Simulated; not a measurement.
**SiH₂O (triplet): from Hartree-Fock to the top rungs at a displaced geometry (v1), cc-pVDZ**

How much of the correlation energy of SiH₂O (triplet) does each wave-function method recover here?

The runs use an electronic-structure code, Gaussian basis; cc-pVDZ, core rule «outside noble gas», up to 6 orbitals frozen.

To be run: UHF; CCSD(T) on ROHF; CCSD(T) on UHF; BCCD(T) on ROHF; CISD; CCSDT(Q) on ROHF; CCSDT(Q) on UHF.

30 further runs of the same task are left out: 6 for a known fault of the program, 8 that didn't finish, 16 set aside as unsound or not needed.

## 1. The system

The geometry is a PBE0/def2-TZVP stationary point (not a proven minimum) with its atoms shifted at random (size 0.040 Å).

4 atoms, charge 0, spin multiplicity 3.

Atoms are counted from 1 here; the program's logs count them from 0.

Bond lengths: Si1–O2 1.688 Å, Si1–H3 1.485 Å, Si1–H4 1.476 Å. Angles: O2–Si1–H3 112.7°, O2–Si1–H4 113.0°, H3–Si1–H4 134.3°.

In the tables R marks a restricted open-shell determinant and U an unrestricted one; energies count from the table's Hartree-Fock row.

## 2. UHF

Input file in.yaml:

```yaml
crystal:
  periodic: [false, false, false]
  atoms:
    - {symbol: Si, position_ang: [0.000475, 0.005088, 0.560563]}
    - {symbol: O, position_ang: [-0.000358, -0.011055, -1.127017]}
    - {symbol: H, position_ang: [0.047606, 1.380202, 1.120033]}
    - {symbol: H, position_ang: [-0.055171, -1.346505, 1.149835]}
basis:
  gaussian: {orbitals: cc-pVDZ}
magnetization: {spin_polarized: true, initial_magnetization: 2}
hamiltonian: {xc: hf}
output: {orbitals: {seedname: orbitals}}
```

Command:

```
$ dft run in.yaml --threads 1 --pin off --events-out ev --progress --plain --max-ram 2393MiB
```

The program printed:

```text
Functional definition: HF
  name "HF"
  cite "Fock, Z. Phys. 61, 126 (1930) doi:10.1007/BF01340294"
  parent pbe
  exchange = exact_x
  correlation = 0
398 factors; integrals over basis functions are off by at most 1.0e-3 eV
mean field evaluation 1: about -9924.5036 eV, gradient 2.0e1 eV
mean field evaluation 2: about -9924.5389 eV, gradient 2.0e1 eV
mean field evaluation 4: about -9928.1122 eV, gradient 3.7e0 eV
mean field evaluation 8: about -9928.4175 eV, gradient 2.2e-1 eV
mean field evaluation 16: about -9928.4187 eV, gradient 1.7e-5 eV
mean field evaluation 32: about -9928.3508 eV, gradient 2.1e-1 eV
mean field evaluation 64: about -9928.3235 eV, gradient 6.5e-1 eV
mean field evaluation 96: about -9928.3250 eV, gradient 1.5e0 eV
mean field -9928.41866639 eV, -364.8626562658 hartree, gradient 7.7e-6 eV, S^2 2.023902; 2 other end points of the search recorded, 0 dependent functions left out
reference -9928.41866639 eV, -364.8626562658 hartree; 13, 11 occupied and 29, 31 virtual orbitals, 398 factors
Total energy: -9928.41866639 eV, -364.8626562658 hartree
```

Run time: 1.1 s. Hardware: 1 thread of Arm Neoverse V1, shared host.

From the report: ⟨S²⟩ of the determinant 2.024 (pure triplet: 2.00).

## 3. CCSD(T) on ROHF

in.yaml, as its differences from that of step 2:

```diff
@@ -9,4 +9,4 @@
   gaussian: {orbitals: cc-pVDZ}
-magnetization: {spin_polarized: true, initial_magnetization: 2}
-hamiltonian: {xc: hf}
-output: {orbitals: {seedname: orbitals}}
+magnetization: {spin_polarized: false, initial_magnetization: 2}
+correlation: {method: ccsd_t, electrons: outside_noble_gas}
+output: {forces: true}
```

The command is unchanged.

The program printed:

```text
Functional definition: HF
  name "HF"
  cite "Fock, Z. Phys. 61, 126 (1930) doi:10.1007/BF01340294"
  parent pbe
  exchange = exact_x
  correlation = 0
398 factors; integrals over basis functions are off by at most 1.0e-3 eV
mean field evaluation 1: about -9921.8466 eV, gradient 3.3e1 eV
mean field evaluation 2: about -9921.8770 eV, gradient 3.3e1 eV
mean field evaluation 4: about -9927.6716 eV, gradient 7.3e0 eV
mean field evaluation 8: about -9928.1935 eV, gradient 9.6e-1 eV
mean field evaluation 16: about -9928.2079 eV, gradient 1.2e-6 eV
mean field evaluation 32: about -9928.2037 eV, gradient 7.5e-1 eV
mean field evaluation 64: about -9920.5785 eV, gradient 3.3e1 eV
mean field evaluation 96: about -9920.2413 eV, gradient 1.1e1 eV
mean field evaluation 128: about -9926.0927 eV, gradient 5.1e-2 eV
mean field evaluation 160: about -9922.4769 eV, gradient 6.0e-3 eV
mean field evaluation 192: about -9924.6851 eV, gradient 1.6e-4 eV
mean field evaluation 224: about -9920.3124 eV, gradient 1.9e1 eV
mean field evaluation 256: about -9926.1290 eV, gradient 6.4e-1 eV
mean field evaluation 288: about -9923.3826 eV, gradient 2.9e1 eV
mean field evaluation 320: about -9922.9987 eV, gradient 2.3e0 eV
mean field evaluation 352: about -9920.7699 eV, gradient 5.2e0 eV
mean field evaluation 384: about -9925.5475 eV, gradient 3.5e0 eV
mean field evaluation 416: about -9925.2603 eV, gradient 3.6e-4 eV
mean field -9928.20792158 eV, -364.8549115371 hartree, gradient 1.2e-6 eV, S^2 2.000000; 10 other end points of the search recorded, 0 dependent functions left out
mean field evaluation 448: about -9928.2312 eV, gradient 2.6e-2 eV
determinant -9928.20792158 eV, -364.8549115371 hartree, with singles and doubles -9935.46715954 eV, -365.1216836117 hartree
determinant -9928.01172352 eV, -364.8477013913 hartree, with singles and doubles -9935.17570996 eV, -365.1109730369 hartree
determinant -9926.09267601 eV, -364.7771776959 hartree, with singles and doubles -9933.42683683 eV, -365.0467031349 hartree
determinant -9925.26033574 eV, -364.7465897555 hartree, with singles and doubles -9932.76910887 eV, -365.0225320784 hartree
determinant -9928.20792158 eV, -364.8549115371 hartree, with singles and doubles -9935.46845905 eV, -365.1217313679 hartree
determinant -9928.01172352 eV, -364.8477013913 hartree, with singles and doubles -9935.17693760 eV, -365.1110181518 hartree
mean field evaluation 480: about -9928.2079 eV, gradient 1.6e-3 eV
6 core orbitals not correlated: weight in the atoms' cores, before any rotation towards them, 1.000 or more for the frozen orbitals, at most 0.000 for the correlated occupied ones
reference -9928.20792158 eV, -364.8549115371 hartree; 7, 5 occupied and 29, 31 virtual orbitals, 398 factors
second order -6.25055894 eV of doubles, -0.12589398 eV of singles
cycle   1  -7.26053316 eV  change    4.3e-6 eV  update   4.9e-6
cycle   2  -7.26053089 eV  change    2.3e-6 eV  update   4.2e-6
cycle   3  -7.26052974 eV  change    1.2e-6 eV  update   3.2e-6
cycle   4  -7.26053363 eV  change   -3.9e-6 eV  update   1.9e-6
cycle   5  -7.26053333 eV  change    3.0e-7 eV  update   9.0e-7
cycle   6  -7.26053180 eV  change    1.5e-6 eV  update   4.7e-7
cycle   7  -7.26053175 eV  change    5.2e-8 eV  update   2.7e-7
cycle   8  -7.26053189 eV  change   -1.4e-7 eV  update   1.9e-7
cycle   9  -7.26053197 eV  change   -8.4e-8 eV  update   1.6e-7
cycle  10  -7.26053197 eV  change    2.7e-9 eV  update   1.5e-7
cycle   1  -7.26053162 eV  update   1.5e-7
cycle   2  -7.26053159 eV  change    2.8e-8 eV  update   1.3e-7
cycle   3  -7.26053157 eV  change    2.8e-8 eV  update   1.3e-7
cycle   4  -7.26053157 eV  change   -8.9e-9 eV  update   1.2e-7
cycle   5  -7.26053157 eV  change    3.6e-9 eV  update   1.0e-7
cycle   6  -7.26053159 eV  change   -1.9e-8 eV  update   5.5e-8
perturbative correction -0.15487478 eV, -0.0056915433 hartree
the calculation of the forces begins
Total energy: -9935.62332795 eV, -365.1274226950 hartree
Atom 0 at     0.000475     0.005088     0.560563 Å, force     0.063287     0.181446     1.160128 eV/Å
Atom 1 at    -0.000358    -0.011055    -1.127017 Å, force    -0.014718    -0.015404    -1.320282 eV/Å
Atom 2 at     0.047606     1.380202     1.120033 Å, force    -0.031226    -0.277424     0.048252 eV/Å
Atom 3 at    -0.055171    -1.346505     1.149835 Å, force    -0.017343     0.111383     0.111902 eV/Å
Dipole moment:    -0.003816     0.001608     0.314438 e Å
```

Wall time 7.5 s (1 thread of Arm Neoverse V1, shared host).

From the report: correlation -7.4154 eV; T1 0.025; largest double amplitude 0.05.

## 4. CCSD(T) on UHF

in.yaml, as its differences from that of step 3:

```diff
@@ -9,3 +9,3 @@
   gaussian: {orbitals: cc-pVDZ}
-magnetization: {spin_polarized: false, initial_magnetization: 2}
+magnetization: {spin_polarized: true, initial_magnetization: 2}
 correlation: {method: ccsd_t, electrons: outside_noble_gas}
```

Launched as before.

The program printed:

```text
Functional definition: HF
  name "HF"
  cite "Fock, Z. Phys. 61, 126 (1930) doi:10.1007/BF01340294"
  parent pbe
  exchange = exact_x
  correlation = 0
398 factors; integrals over basis functions are off by at most 1.0e-3 eV
mean field evaluation 1: about -9924.5036 eV, gradient 2.0e1 eV
mean field evaluation 2: about -9924.5389 eV, gradient 2.0e1 eV
mean field evaluation 4: about -9928.1122 eV, gradient 3.7e0 eV
mean field evaluation 8: about -9928.4175 eV, gradient 2.2e-1 eV
mean field evaluation 16: about -9924.4923 eV, gradient 2.0e1 eV
mean field evaluation 32: about -9928.4186 eV, gradient 1.3e-1 eV
mean field evaluation 64: about -9928.3142 eV, gradient 6.3e-1 eV
mean field evaluation 96: about -9924.8507 eV, gradient 3.6e-1 eV
mean field evaluation 128: about -9925.4934 eV, gradient 6.9e-3 eV
mean field evaluation 160: about -9921.2911 eV, gradient 2.2e1 eV
mean field evaluation 192: about -9926.3004 eV, gradient 5.6e-3 eV
mean field evaluation 224: about -9924.8550 eV, gradient 1.1e-3 eV
mean field evaluation 256: about -9925.4934 eV, gradient 2.9e-4 eV
mean field evaluation 288: about -9921.3734 eV, gradient 6.8e0 eV
mean field -9928.41866639 eV, -364.8626562658 hartree, gradient 2.5e-6 eV, S^2 2.023902; 7 other end points of the search recorded, 0 dependent functions left out
determinant -9928.41866639 eV, -364.8626562658 hartree, with singles and doubles -9935.47022577 eV, -365.1217962935 hartree
determinant -9928.23198614 eV, -364.8557958934 hartree, with singles and doubles -9935.17946692 eV, -365.1111111028 hartree
determinant -9926.30042905 eV, -364.7848124796 hartree, with singles and doubles -9933.43093139 eV, -365.0468536072 hartree
determinant -9925.49338919 eV, -364.7551543116 hartree, with singles and doubles -9932.78727575 eV, -365.0231996987 hartree
determinant -9928.41866639 eV, -364.8626562658 hartree, with singles and doubles -9935.47167373 eV, -365.1218495051 hartree
determinant -9928.23198614 eV, -364.8557958934 hartree, with singles and doubles -9935.18061428 eV, -365.1111532674 hartree
6 core orbitals not correlated: weight in the atoms' cores, before any rotation towards them, 1.000 or more for the frozen orbitals, at most 0.000 for the correlated occupied ones
reference -9928.41866639 eV, -364.8626562658 hartree; 7, 5 occupied and 29, 31 virtual orbitals, 398 factors
second order -6.14974770 eV of doubles, -0.00000000 eV of singles
cycle   1  -7.05300268 eV  change    4.7e-6 eV  update   5.7e-6
cycle   2  -7.05299957 eV  change    3.1e-6 eV  update   4.8e-6
cycle   3  -7.05299833 eV  change    1.2e-6 eV  update   3.7e-6
cycle   4  -7.05300369 eV  change   -5.4e-6 eV  update   2.3e-6
cycle   5  -7.05300279 eV  change    9.0e-7 eV  update   8.9e-7
cycle   6  -7.05300118 eV  change    1.6e-6 eV  update   4.1e-7
cycle   7  -7.05300104 eV  change    1.4e-7 eV  update   1.8e-7
cycle   8  -7.05300109 eV  change   -5.3e-8 eV  update   9.6e-8
perturbative correction -0.15085139 eV, -0.0055436864 hartree
the calculation of the forces begins
Total energy: -9935.62251887 eV, -365.1273929615 hartree
Atom 0 at     0.000475     0.005088     0.560563 Å, force     0.063810     0.181580     1.164313 eV/Å
Atom 1 at    -0.000358    -0.011055    -1.127017 Å, force    -0.014854    -0.015437    -1.322785 eV/Å
Atom 2 at     0.047606     1.380202     1.120033 Å, force    -0.031503    -0.279727     0.047428 eV/Å
Atom 3 at    -0.055171    -1.346505     1.149835 Å, force    -0.017452     0.113584     0.111045 eV/Å
Dipole moment:    -0.003845     0.001599     0.314228 e Å
```

Run time: 6 s. Hardware: 1 thread of Arm Neoverse V1, shared host.

From the report: ⟨S²⟩ of the determinant 2.024 (pure triplet: 2.00); correlation -7.2039 eV; T1 0.021; largest double amplitude 0.05.

## 5. BCCD(T) on ROHF

in.yaml, as its differences from that of step 4:

```diff
@@ -9,4 +9,3 @@
   gaussian: {orbitals: cc-pVDZ}
-magnetization: {spin_polarized: true, initial_magnetization: 2}
-correlation: {method: ccsd_t, electrons: outside_noble_gas}
-output: {forces: true}
+magnetization: {spin_polarized: false, initial_magnetization: 2}
+correlation: {method: bccd_t, electrons: outside_noble_gas}
```

The command is unchanged.

The program printed:

```text
Functional definition: HF
  name "HF"
  cite "Fock, Z. Phys. 61, 126 (1930) doi:10.1007/BF01340294"
  parent pbe
  exchange = exact_x
  correlation = 0
398 factors; integrals over basis functions are off by at most 1.0e-3 eV
mean field evaluation 1: about -9921.8466 eV, gradient 3.3e1 eV
mean field evaluation 2: about -9921.8770 eV, gradient 3.3e1 eV
mean field evaluation 4: about -9927.6716 eV, gradient 7.3e0 eV
mean field evaluation 8: about -9928.1935 eV, gradient 9.6e-1 eV
mean field evaluation 16: about -9928.2079 eV, gradient 1.2e-6 eV
mean field evaluation 32: about -9928.2037 eV, gradient 7.5e-1 eV
mean field evaluation 64: about -9920.5785 eV, gradient 3.3e1 eV
mean field evaluation 96: about -9920.2413 eV, gradient 1.1e1 eV
mean field evaluation 128: about -9926.0927 eV, gradient 5.1e-2 eV
mean field evaluation 160: about -9922.4769 eV, gradient 6.0e-3 eV
mean field evaluation 192: about -9924.6851 eV, gradient 1.6e-4 eV
mean field evaluation 224: about -9920.3124 eV, gradient 1.9e1 eV
mean field evaluation 256: about -9926.1290 eV, gradient 6.4e-1 eV
mean field evaluation 288: about -9923.3826 eV, gradient 2.9e1 eV
mean field evaluation 320: about -9922.9987 eV, gradient 2.3e0 eV
mean field evaluation 352: about -9920.7699 eV, gradient 5.2e0 eV
mean field evaluation 384: about -9925.5475 eV, gradient 3.5e0 eV
mean field evaluation 416: about -9925.2603 eV, gradient 3.6e-4 eV
mean field -9928.20792158 eV, -364.8549115371 hartree, gradient 1.2e-6 eV, S^2 2.000000; 10 other end points of the search recorded, 0 dependent functions left out
mean field evaluation 448: about -9928.2312 eV, gradient 2.6e-2 eV
determinant -9928.20792158 eV, -364.8549115371 hartree, with singles and doubles -9935.46715954 eV, -365.1216836117 hartree
determinant -9928.01172352 eV, -364.8477013913 hartree, with singles and doubles -9935.17570996 eV, -365.1109730369 hartree
determinant -9926.09267601 eV, -364.7771776959 hartree, with singles and doubles -9933.42683683 eV, -365.0467031349 hartree
determinant -9925.26033574 eV, -364.7465897555 hartree, with singles and doubles -9932.76910887 eV, -365.0225320784 hartree
determinant -9928.20792158 eV, -364.8549115371 hartree, with singles and doubles -9935.46845905 eV, -365.1217313679 hartree
determinant -9928.01172352 eV, -364.8477013913 hartree, with singles and doubles -9935.17693760 eV, -365.1110181518 hartree
mean field evaluation 480: about -9928.2079 eV, gradient 1.6e-3 eV
6 core orbitals not correlated: weight in the atoms' cores, before any rotation towards them, 1.000 or more for the frozen orbitals, at most 0.000 for the correlated occupied ones
reference -9928.20792158 eV, -364.8549115371 hartree; 7, 5 occupied and 29, 31 virtual orbitals, 398 factors
second order -6.25055894 eV of doubles, -0.12589398 eV of singles
cycle   1  -7.24646115 eV  change    1.4e-2 eV  update   8.2e-3
cycle   2  -7.24694621 eV  change   -4.9e-4 eV  update   2.3e-3
cycle   3  -7.24595895 eV  change    9.9e-4 eV  update   1.0e-3
cycle   4  -7.24525623 eV  change    7.0e-4 eV  update   4.0e-4
cycle   5  -7.24535368 eV  change   -9.7e-5 eV  update   1.7e-4
cycle   6  -7.24531622 eV  change    3.7e-5 eV  update   8.1e-5
cycle   7  -7.24531032 eV  change    5.9e-6 eV  update   2.9e-5
cycle   8  -7.24529951 eV  change    1.1e-5 eV  update   1.5e-5
perturbative correction -0.17051227 eV, -0.0062662104 hartree
Total energy: -9935.62373337 eV, -365.1274375936 hartree
```

Wall time 4.1 s (1 thread of Arm Neoverse V1, shared host).

From the report: correlation -7.4158 eV; largest double amplitude 0.05.

(Continued in part 2 of 2.)
